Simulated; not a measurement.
1T (CdI2-type) ZrS₂ was calculated with PBEsol-D3(BJ) (plane waves, PAW).

Numerical settings: plane-wave cutoff 520 eV, 12×12×6 k mesh (along the axes of the cell as run), Fermi–Dirac smearing 0.01 eV, scalar-relativistic PAW data made under PBE.

Cell (relaxed at this level):

```cif
data_S2Zr
_chemical_formula_sum 'Zr1 S2'
_space_group_name_H-M_alt 'P 1'
_space_group_IT_number 1
_cell_length_a 3.57818
_cell_length_b 3.57818
_cell_length_c 5.53915
_cell_angle_alpha 90.000
_cell_angle_beta 90.000
_cell_angle_gamma 120.000
loop_
_space_group_symop_operation_xyz
  'x, y, z'
loop_
_atom_site_label
_atom_site_type_symbol
_atom_site_fract_x
_atom_site_fract_y
_atom_site_fract_z
_atom_site_occupancy
Zr1 Zr 0.00000 0.00000 0.00000 1
S1 S 0.33333 0.66667 0.26477 1
S2 S 0.66667 0.33333 0.73523 1
```

Task: Predict the bulk modulus B0, band gap and smallest direct gap on the k points sampled.

Result: 
- bulk modulus B0: 45.0 GPa
- band gap: 0.29 eV
- smallest direct gap on the k points sampled: 1.22 eV

Measured, for comparison: band gap 1.7 eV (temperature not stated, not corrected to a static lattice, fundamental, indirect, our sources range from 1.68 to 1.78; as tabulated in Rybak et al. (2022), arXiv:2210.12074).

Note: the bulk modulus comes from volumes at which shape and atoms were relaxed.

Spin–orbit coupling is not included.

The computed numbers hold no vibrational or temperature effects.

It cost roughly 4 core-minutes of CPU time.
